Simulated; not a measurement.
fcc Pd was calculated with r²SCAN-D4 (plane waves, PAW).

Numerical settings: plane-wave cutoff 560 eV, 24×24×24 k mesh, Fermi–Dirac smearing 0.05 eV, scalar-relativistic PAW data made under PBE.

Cell (relaxed at this level):

```
Pd
1.0
    0.00000     1.94875     1.94875
    1.94875     0.00000     1.94875
    1.94875     1.94875     0.00000
Pd
1
Cartesian
  0.00000   0.00000   0.00000
```

### Question
Estimate the bulk modulus B0 and pressure derivative B′ of the bulk modulus that the calculation returns.

### Answer

- bulk modulus B0: 191 GPa
- pressure derivative B′ of the bulk modulus: 5.5

The run finds no gap.

Measured, for comparison: bulk modulus 195 GPa (zero-point energy and finite temperature contributions removed, our sources range from 187 to 198; as tabulated in doi:10.1021/acs.jctc.3c00612). Computed (rounded) less measured: bulk modulus -2 % (inside the range of the sources held).

Static lattice: no zero-point or thermal effects.
